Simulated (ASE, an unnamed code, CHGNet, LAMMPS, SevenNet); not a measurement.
## fcc Au, transverse phonon frequency at X

Reference value: 92 cm⁻¹ (measured, 298 K, no zero-point or thermal correction; as tabulated in Greeff and Graf (2004), arXiv:cond-mat/0311614).

Problem. What do EMT, Lennard-Jones jacobson2022, CHGNet-r²SCAN, SevenNet-0, LDA, PBE, PBEsol, r²SCAN give, and how far is each from the reference?

Solution. 
```
level (code)                         value (cm⁻¹)  cell (Å³/atom)  difference (%)
-----------------------------------  ------------  --------------  --------------
EMT (ASE)                                      80           16.68           -13.0
Lennard-Jones jacobson2022 (LAMMPS)           180           16.84             +96
CHGNet-r²SCAN (CHGNet)                         33           17.69             -64
SevenNet-0 (SevenNet)                          56           18.14             -39
LDA (unnamed code)                                   89           16.58            -3.3
PBE (unnamed code)                                   77           17.98           -16.3
PBEsol (unnamed code)                                86           17.02            -6.5
r²SCAN (unnamed code)                                78           17.55           -15.2
```

Of these levels LDA (-3.3 %) comes nearest. Lennard-Jones jacobson2022 (+96 %) lies farthest from it. Within 10 %: LDA, PBEsol.

The reference has no zero-point or thermal correction, while the calculations are for a static lattice, so the differences are not the levels' errors alone.  Density-functional levels without +SOC have no spin–orbit coupling. Each level is taken at its own relaxed cell. Cutoffs differ between the levels. The unnamed code's density-functional and Hartree–Fock values are scalar-relativistic unless marked +SOC, with PAW data made under PBE.

Empirical potentials (EMT, Lennard-Jones jacobson2022) are fitted to chosen data, which need not cover the solid at hand: agreement can be built in, and what lay outside the fit can be far off. Machine-learned potentials (CHGNet-r²SCAN, SevenNet-0) are trained on DFT data, which may include these solids.

Differences are worked out from the printed values.

The unnamed code is a first-principles code.
